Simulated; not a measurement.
**AlP (triplet): one geometry, many settings at distance Al1–P2 = 1.746 Å**

Aim: run AlP (triplet) at one geometry under a spread of methods and options, and see what each costs and gives.

Computed with an electronic-structure code, Gaussian basis. Level: the settings change from run to run.

19 further runs of the same task are left out: 1 for a known fault of the program, 11 that didn't finish, 7 set aside as unsound or not needed.

## Step 1: The system

The geometry derives from a PBE0/def2-TZVP stationary point (not a proven minimum). One bond is set to the value named and the two fragments are kept rigid.

2 atoms, charge 0, spin multiplicity 3.

Atoms are counted from 1 here; the program's logs count them from 0.

Bond lengths: Al1–P2 1.746 Å.

## Step 2: CASSCF(6,6)/def2-SVP

File in.yaml:

```yaml
crystal:
  periodic: [false, false, false]
  atoms:
    - {symbol: Al, position_ang: [0.000000, 0.000000, 0.000000]}
    - {symbol: P, position_ang: [0.000000, 0.000000, 1.746000]}
basis:
  gaussian: {orbitals: def2-SVP}
magnetization: {spin_polarized: false, initial_magnetization: 2}
correlation: {active_space: {window: {electrons: 6, orbitals: 6}}}
```

Started as:

```sh
> dft run in.yaml --threads 1 --pin off --events-out ev --progress --plain --max-ram 2393MiB
```

The log of the run:

```text
Functional definition: HF
  name "HF"
  cite "Fock, Z. Phys. 61, 126 (1930) doi:10.1007/BF01340294"
  parent pbe
  exchange = exact_x
  correlation = 0
316 factors; integrals over basis functions are off by at most 1.1e-3 eV
mean field evaluation 1: about -15844.6166 eV, gradient 7.8e0 eV
mean field evaluation 2: about -15844.6585 eV, gradient 7.9e0 eV
mean field evaluation 4: about -15845.0861 eV, gradient 1.8e0 eV
mean field evaluation 8: about -15845.1693 eV, gradient 4.5e-1 eV
mean field evaluation 16: about -15845.1789 eV, gradient 2.8e-6 eV
mean field evaluation 32: about -15843.7682 eV, gradient 3.2e-4 eV
mean field evaluation 64: about -15845.1693 eV, gradient 6.8e-1 eV
mean field -15845.17893044 eV, -582.2995854455 hartree, gradient 2.8e-6 eV, S^2 2.000000; 9 other end points of the search recorded, 0 dependent functions left out
reference -15845.17893044 eV, -582.2995854455 hartree; 15, 13 occupied and 21, 23 virtual orbitals, 316 factors
state -15845.98955213 eV, -582.3293752434 hartree
Total energy: -15845.98955213 eV, -582.3293752434 hartree
```

Wall time 1.3 s (1 thread of Arm Neoverse V1, shared host).

From the report: 400 determinants; active occupations 1.97, 1.96, 1.01, 1.00, 0.04, 0.03.

## Step 3: CCSD(T)/cc-pVTZ

File in.yaml:

```yaml
crystal:
  periodic: [false, false, false]
  atoms:
    - {symbol: Al, position_ang: [0.000000, 0.000000, 0.000000]}
    - {symbol: P, position_ang: [0.000000, 0.000000, 1.746000]}
basis:
  gaussian: {orbitals: cc-pVTZ}
magnetization: {spin_polarized: true, initial_magnetization: 2}
hamiltonian: {xc: {name: PBE}}
correlation: {method: ccsd_t, electrons: valence}
accuracy: high
scf: {lower_state_search: light}
```

Same command.

The log of the run:

```text
Functional definition: PBE
  name "PBE"
  cite "Perdew, Burke & Ernzerhof, Phys. Rev. Lett. 77, 3865 (1996) doi:10.1103/PhysRevLett.77.3865"
  parent pbe
  parameter kappa = 0.804
  parameter beta = 0.06672455060314922
  exchange = pbe_x(kappa = kappa, mu = beta*pi^2/3)
  correlation = pbe_c(beta = beta)
925 factors; integrals over basis functions are off by at most 3.5e-9 eV
mean field evaluation 1: about -15870.2052 eV, gradient 1.9e1 eV
mean field evaluation 2: about -15870.1995 eV, gradient 1.9e1 eV
mean field evaluation 4: about -15872.2710 eV, gradient 9.0e0 eV
mean field evaluation 8: about -15873.0529 eV, gradient 8.8e-2 eV
mean field evaluation 16: about -15873.0530 eV, gradient 5.8e-6 eV
mean field evaluation 32: about -15873.0530 eV, gradient 1.6e-8 eV
mean field evaluation 64: about -15873.0523 eV, gradient 1.8e-1 eV
mean field evaluation 96: about -15872.9078 eV, gradient 3.0e0 eV
mean field -15873.05295303 eV, -583.3239368821 hartree, gradient 3.9e-8 eV, S^2 2.004235; 8 other end points of the search recorded, 0 dependent functions left out
10 core orbitals not correlated: weight in the atoms' cores, before any rotation towards them, 1.000 or more for the frozen orbitals, at most 0.000 for the correlated occupied ones
reference -15850.54343651 eV, -582.4967274075 hartree; 5, 3 occupied and 53, 55 virtual orbitals, 925 factors
second order -4.74689466 eV of doubles, -0.18358875 eV of singles
cycle   1  -5.21491933 eV  change   -2.9e-1 eV  update   6.4e-2
cycle   2  -5.35870323 eV  change   -1.4e-1 eV  update   2.3e-2
cycle   3  -5.40334407 eV  change   -4.5e-2 eV  update   1.1e-2
cycle   4  -5.40402471 eV  change   -6.8e-4 eV  update   3.4e-3
cycle   5  -5.40394339 eV  change    8.1e-5 eV  update   1.3e-3
cycle   6  -5.40373754 eV  change    2.1e-4 eV  update   4.9e-4
cycle   7  -5.40384285 eV  change   -1.1e-4 eV  update   1.5e-4
cycle   8  -5.40385425 eV  change   -1.1e-5 eV  update   5.0e-5
cycle   9  -5.40384066 eV  change    1.4e-5 eV  update   2.1e-5
cycle  10  -5.40384195 eV  change   -1.3e-6 eV  update   8.6e-6
cycle  11  -5.40384367 eV  change   -1.7e-6 eV  update   3.6e-6
cycle  12  -5.40384333 eV  change    3.3e-7 eV  update   1.4e-6
cycle  13  -5.40384306 eV  change    2.7e-7 eV  update   5.9e-7
cycle  14  -5.40384279 eV  change    2.7e-7 eV  update   2.4e-7
cycle  15  -5.40384271 eV  change    8.2e-8 eV  update   1.1e-7
cycle  16  -5.40384271 eV  change  -6.3e-10 eV  update   5.8e-8
cycle  17  -5.40384274 eV  change   -3.0e-8 eV  update   3.2e-8
cycle  18  -5.40384276 eV  change   -1.8e-8 eV  update   2.9e-8
cycle  19  -5.40384289 eV  change   -1.3e-7 eV  update   8.3e-8
cycle  20  -5.40384290 eV  change   -1.2e-8 eV  update   2.7e-8
cycle  21  -5.40384292 eV  change   -1.8e-8 eV  update   8.5e-9
cycle  22  -5.40384292 eV  change   3.1e-10 eV  update   3.6e-9
cycle  23  -5.40384292 eV  change   2.8e-10 eV  update   1.4e-9
cycle  24  -5.40384292 eV  change   2.8e-10 eV  update  7.4e-10
perturbative correction -0.31622897 eV, -0.0116212002 hartree
Total energy: -15856.26350840 eV, -582.7069361723 hartree
```

Wall time 15 s (1 thread of Arm Neoverse V1, shared host); peak memory 0.3 GiB.

From the report: ⟨S²⟩ of the determinant 2.004 (pure triplet: 2.00); correlation -5.7201 eV; T1 0.016; largest double amplitude 0.05. The orbitals are Kohn-Sham ones, so correlation energy and T1 don't compare with those on Hartree-Fock orbitals.

## Step 4: MP2 on ROHF/6-31G

File in.yaml:

```yaml
crystal:
  periodic: [false, false, false]
  atoms:
    - {symbol: Al, position_ang: [0.000000, 0.000000, 0.000000]}
    - {symbol: P, position_ang: [0.000000, 0.000000, 1.746000]}
basis:
  gaussian: {orbitals: 6-31G}
magnetization: {spin_polarized: false, initial_magnetization: 2}
correlation: {method: mp2, electrons: valence}
accuracy: high
```

Same command.

The log of the run:

```text
Functional definition: HF
  name "HF"
  cite "Fock, Z. Phys. 61, 126 (1930) doi:10.1007/BF01340294"
  parent pbe
  exchange = exact_x
  correlation = 0
520 factors; integrals over basis functions are off by at most 3.1e-9 eV
mean field evaluation 1: about -15847.2981 eV, gradient 8.7e0 eV
mean field evaluation 2: about -15847.3061 eV, gradient 8.7e0 eV
mean field evaluation 4: about -15847.8670 eV, gradient 1.7e0 eV
mean field evaluation 8: about -15847.9506 eV, gradient 1.5e-1 eV
mean field evaluation 16: about -15847.9513 eV, gradient 2.4e-8 eV
mean field evaluation 32: about -15846.5372 eV, gradient 3.3e-4 eV
mean field evaluation 64: about -15847.0086 eV, gradient 6.6e-1 eV
mean field -15847.95125991 eV, -582.4014666745 hartree, gradient 2.4e-8 eV, S^2 2.000000; 9 other end points of the search recorded, 0 dependent functions left out
mean field evaluation 96: about -15847.9511 eV, gradient 7.3e-1 eV
mean field evaluation 128: about -15847.5387 eV, gradient 3.9e0 eV
10 core orbitals not correlated: weight in the atoms' cores, before any rotation towards them, 1.000 or more for the frozen orbitals, at most 0.000 for the correlated occupied ones
reference -15847.95125991 eV, -582.4014666745 hartree; 5, 3 occupied and 11, 13 virtual orbitals, 520 factors
second order -1.73845207 eV of doubles, -0.02956813 eV of singles
Total energy: -15849.71928010 eV, -582.4664402182 hartree
```

It took 0.91 s on 1 thread of Arm Neoverse V1, shared host.

## Step 5: CCSDT(Q) on UHF/def2-SVP

File in.yaml:

```yaml
crystal:
  periodic: [false, false, false]
  atoms:
    - {symbol: Al, position_ang: [0.000000, 0.000000, 0.000000]}
    - {symbol: P, position_ang: [0.000000, 0.000000, 1.746000]}
basis:
  gaussian: {orbitals: def2-SVP}
magnetization: {spin_polarized: true, initial_magnetization: 2}
correlation: {method: ccsdt_q, electrons: valence, diis_vectors: 2}
output: {forces: true}
```

Same command.

The log of the run:

```text
Functional definition: HF
  name "HF"
  cite "Fock, Z. Phys. 61, 126 (1930) doi:10.1007/BF01340294"
  parent pbe
  exchange = exact_x
  correlation = 0
528 factors; integrals over basis functions are off by at most 1.8e-7 eV
mean field evaluation 1: about -15844.5705 eV, gradient 7.1e0 eV
mean field evaluation 2: about -15844.6146 eV, gradient 7.1e0 eV
mean field evaluation 4: about -15845.1815 eV, gradient 1.3e0 eV
mean field evaluation 8: about -15845.2741 eV, gradient 2.0e-1 eV
mean field evaluation 16: about -15844.5706 eV, gradient 7.1e0 eV
mean field evaluation 32: about -15845.2774 eV, gradient 2.3e-5 eV
mean field evaluation 64: about -15845.2774 eV, gradient 9.6e-6 eV
mean field evaluation 96: about -15844.1050 eV, gradient 2.0e-1 eV
mean field evaluation 128: about -15841.6496 eV, gradient 7.9e-1 eV
mean field evaluation 160: about -15841.6311 eV, gradient 4.8e-1 eV
mean field evaluation 192: about -15841.1096 eV, gradient 7.3e-3 eV
mean field evaluation 224: about -15841.9211 eV, gradient 3.9e-3 eV
mean field evaluation 256: about -15844.1088 eV, gradient 6.1e-2 eV
mean field evaluation 288: about -15841.6356 eV, gradient 1.2e-3 eV
mean field evaluation 320: about -15836.7342 eV, gradient 4.2e0 eV
mean field evaluation 352: about -15845.2774 eV, gradient 1.7e-3 eV
mean field evaluation 384: about -15841.6356 eV, gradient 1.4e-3 eV
mean field evaluation 416: about -15840.4283 eV, gradient 2.5e0 eV
mean field evaluation 448: about -15844.1093 eV, gradient 5.2e-5 eV
mean field -15845.27737139 eV, -582.3032030840 hartree, gradient 9.6e-6 eV, S^2 2.011604; 8 other end points of the search recorded, 0 dependent functions left out
determinant -15845.27737139 eV, -582.3032030840 hartree, with singles and doubles -15849.37721753 eV, -582.4538696506 hartree
determinant -15844.10930540 eV, -582.2602774504 hartree, with singles and doubles -15848.08197754 eV, -582.4062704588 hartree
determinant -15843.87841929 eV, -582.2517925425 hartree, with singles and doubles -15847.89854402 eV, -582.3995294014 hartree
determinant -15841.92109181 eV, -582.1798620841 hartree, with singles and doubles -15845.87292862 eV, -582.3250894085 hartree
10 core orbitals not correlated: weight in the atoms' cores, before any rotation towards them, 1.000 or more for the frozen orbitals, at most 0.000 for the correlated occupied ones
reference -15845.27737139 eV, -582.3032030840 hartree; 5, 3 occupied and 21, 23 virtual orbitals, 528 factors
second order -3.43500372 eV of doubles, -0.00000000 eV of singles
cycle   1  -3.86435446 eV  change   -4.3e-1 eV  update   8.4e-2
cycle   2  -4.15335263 eV  change   -2.9e-1 eV  update   4.4e-2
cycle   3  -4.32427574 eV  change   -1.7e-1 eV  update   3.1e-2
cycle   4  -4.32628712 eV  change   -2.0e-3 eV  update   1.3e-2
cycle   5  -4.33404084 eV  change   -7.8e-3 eV  update   8.7e-3
cycle   6  -4.33039118 eV  change    3.6e-3 eV  update   4.0e-3
cycle   7  -4.32842094 eV  change    2.0e-3 eV  update   2.6e-3
cycle   8  -4.32709675 eV  change    1.3e-3 eV  update   1.4e-3
cycle   9  -4.32598487 eV  change    1.1e-3 eV  update   7.5e-4
cycle  10  -4.32543337 eV  change    5.5e-4 eV  update   4.9e-4
cycle  11  -4.32499176 eV  change    4.4e-4 eV  update   2.8e-4
cycle  12  -4.32481249 eV  change    1.8e-4 eV  update   2.0e-4
cycle  13  -4.32461330 eV  change    2.0e-4 eV  update   1.4e-4
cycle  14  -4.32457964 eV  change    3.4e-5 eV  update   8.8e-5
cycle  15  -4.32456420 eV  change    1.5e-5 eV  update   5.4e-5
cycle  16  -4.32457085 eV  change   -6.7e-6 eV  update   3.6e-5
cycle  17  -4.32457632 eV  change   -5.5e-6 eV  update   2.1e-5
cycle  18  -4.32459055 eV  change   -1.4e-5 eV  update   1.5e-5
cycle  19  -4.32459418 eV  change   -3.6e-6 eV  update   9.2e-6
cycle  20  -4.32459908 eV  change   -4.9e-6 eV  update   5.9e-6
cycle  21  -4.32460161 eV  change   -2.5e-6 eV  update   4.3e-6
cycle  22  -4.32460338 eV  change   -1.8e-6 eV  update   2.7e-6
cycle  23  -4.32460287 eV  change    5.1e-7 eV  update   1.7e-6
cycle  24  -4.32460318 eV  change   -3.2e-7 eV  update   1.0e-6
cycle  25  -4.32460280 eV  change    3.8e-7 eV  update   6.8e-7
cycle  26  -4.32460267 eV  change    1.3e-7 eV  update   4.4e-7
cycle  27  -4.32460239 eV  change    2.8e-7 eV  update   3.4e-7
perturbative correction -0.01427183 eV, -0.0005244802 hartree
the calculation of the forces begins
Total energy: -15849.61624561 eV, -582.4626537706 hartree
Atom 0 at     0.000000     0.000000     0.000000 Å, force     0.000000     0.000000   -17.282049 eV/Å
Atom 1 at     0.000000     0.000000     1.746000 Å, force    -0.000000     0.000000    17.282049 eV/Å
Dipole moment:    -0.000000    -0.000000    -0.263130 e Å
```

It took 30 s on 1 thread of Arm Neoverse V1, shared host; peak memory 0.36 GiB.

From the report: ⟨S²⟩ of the determinant 2.012 (pure triplet: 2.00); correlation -4.3389 eV; T1 0.036; largest double amplitude 0.08.

## Step 6: The runs in one table

Where basis and cores are those of an earlier FCI/6-31G run (-15850.2667 eV), and the state is the same kind, the miss against it is given.

```
                            level  correlated  functions  energy (eV)  from FCI (meV)    time
             CASSCF(6,6)/def2-SVP                     36  -15845.9896                   1.3 s
CCSD(T)/cc-pVTZ (on PBE orbitals)     valence         68  -15856.2635                    15 s
                MP2 on ROHF/6-31G     valence         26  -15849.7193           547.4  0.91 s
         CCSDT(Q) on UHF/def2-SVP     valence         36  -15849.6162                    30 s
```

## Step 7: Results

```
quantity                           value
    runs                               4
quickest       MP2 on ROHF/6-31G, 0.91 s
 slowest  CCSDT(Q) on UHF/def2-SVP, 30 s
```

In words: Total energies in different bases, with other cores or another treatment of relativity can't be set against each other. CCSDT(Q) on UHF/def2-SVP took 33 times as long as MP2 on ROHF/6-31G; the jobs differ in more than the method.
